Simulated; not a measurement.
# KTaO₃: computed property card

KTaO3:
```cif
data_KO3Ta
_chemical_formula_sum 'K1 Ta1 O3'
_space_group_name_H-M_alt 'P 1'
_space_group_IT_number 1
_cell_length_a 3.98932
_cell_length_b 3.98932
_cell_length_c 3.98932
_cell_angle_alpha 90.000
_cell_angle_beta 90.000
_cell_angle_gamma 90.000
loop_
_space_group_symop_operation_xyz
  'x, y, z'
loop_
_atom_site_label
_atom_site_type_symbol
_atom_site_fract_x
_atom_site_fract_y
_atom_site_fract_z
_atom_site_occupancy
K1 K 0.50000 0.50000 0.50000 1
Ta1 Ta 0.00000 0.00000 0.00000 1
O1 O 0.00000 0.50000 0.00000 1
O2 O 0.50000 0.00000 0.00000 1
O3 O 0.00000 0.00000 0.50000 1
```

Space group Pm-3m (No. 221), cubic perovskite; conventional cell a = b = c = 3.9893 Å, α = β = γ = 90.00°.

Method: plane-wave PAW r²SCAN. Geometry: relaxed at this level of theory. Other levels are named where they apply.

### Cell and energy

| Quantity | Result |
|---|---|
| Volume per atom | 12.70 Å³ |
| Density | 7.01 g/cm³ |
| Formation energy from the elements (no fitted shifts) | -2.91 eV/atom |

### Electronic structure

| Property | Value |
|---|---|
| Band gap | 2.64 eV (indirect) |
| Valence-band maximum | at R |
| Conduction-band minimum | at Γ |
| Smallest direct gap on the standard path | 3.30 eV |
| Electron effective mass, band 1 of 3 at the edge | 6.6 along [100], 0.62 along [110], 0.48 along [111] (mₑ) |
| Electron effective mass, band 2 of 3 at the edge | 0.29 along [100], 0.49 along [110], 0.39 along [111] (mₑ) |
| Electron effective mass, band 3 of 3 at the edge | 0.29 along [100], 0.29 along [110], 0.39 along [111] (mₑ) |
| Electron effective mass with spin–orbit coupling, band 1 of 2 at the edge | 0.78 along [100], 0.54 along [110], 0.45 along [111] (mₑ) |
| Electron effective mass with spin–orbit coupling, band 2 of 2 at the edge | 0.28 along [100], 0.33 along [110], 0.38 along [111] (mₑ) |
| HSE06 gap on the r²SCAN cell | 3.58 eV |
| Gap with spin–orbit coupling | 2.49 eV |

### Mechanics

| Property | Result |
|---|---|
| Bulk modulus (Birch–Murnaghan fit) | 210 GPa |
| Pressure derivative B′ | 4.4 |
| Elastic constants (relaxed ions, GPa) | C11 = 463, C12 = 83.4, C44 = 108 |
| Mechanical stability | stable (all eigenvalues of C positive) |
| Hill bulk and shear moduli | 210 and 136 GPa |
| Young's modulus | 335 GPa |
| Poisson's ratio | 0.23 |
| Debye temperature from the elastic constants | 622 K |

### Dielectric response

| Item | Value |
|---|---|
| Electronic dielectric constant ε∞ (DFPT) | 4.89 |
| Static dielectric constant ε0 (ions relaxed, cell fixed) | 1540 |
| Born charges (a third of the trace) | K +1.13, Ta +8.54, O -3.23 e |

### Phonons

| Quantity | Result |
|---|---|
| Highest zone-centre frequency (without LO–TO term) | 532 cm^-1 |
| Zone-centre stability | no imaginary mode at Γ |
| Dynamical stability on the path | stable (no imaginary branch) |
| Zero-point energy | 59.5 meV/atom |
| Vibrational entropy at 300 K | 21.8 J/(K·mol of atoms) |

### Charges

| Quantity | Result |
|---|---|
| Bader charges | K +0.84, Ta +3.04, O -1.29 e |

Measured values beside these (the calculation is for a static lattice, so differences also hold thermal and zero-point effects unless the basis says static lattice):

```tsv
quantity	measured	r²SCAN	basis and source
gap (eV)	3.64	2.64 (2.49 with spin–orbit coupling); HSE06 3.58	indirect; temperature not stated; as given in Burak Himmetoglu, Anderson Janotti, Journal of Physics Condensed Matter (2016), arXiv:1601.06205
B₀ (GPa)	220	210	temperature not stated; as given in S. Tinte, M. G. Stachiotti, C. O. Rodriguez et al., Physical review. B, Condensed matter (1998), arXiv:cond-mat/9809379
ε∞	4.59	4.89	room temperature; 300 K; as given in Yoshimasa Fujii, Tunetaro Sakudo, Journal of the Physical Society of Japan (1976), doi:10.1143/jpsj.41.888
C11 (GPa)	431	463	temperature not stated; as given in arXiv:2111.11352
C12 (GPa)	103	83.4	temperature not stated; as given in arXiv:2111.11352
C44 (GPa)	109	108	temperature not stated; as given in arXiv:2111.11352
```

The r²SCAN relaxation kept the symmetry of its start. The run is not spin-polarised. The references are the lowest solids computed at this level, not always the standard phases (solids in place of the gases). Scalar-relativistic: spin–orbit coupling is off unless named, which matters more the heavier the elements.

Potentials: the earlier of the program's two PAW sets. The files were generated under PBE; for other functionals the program regenerates the frozen cores, and for LDA and PBEsol the local potential too.
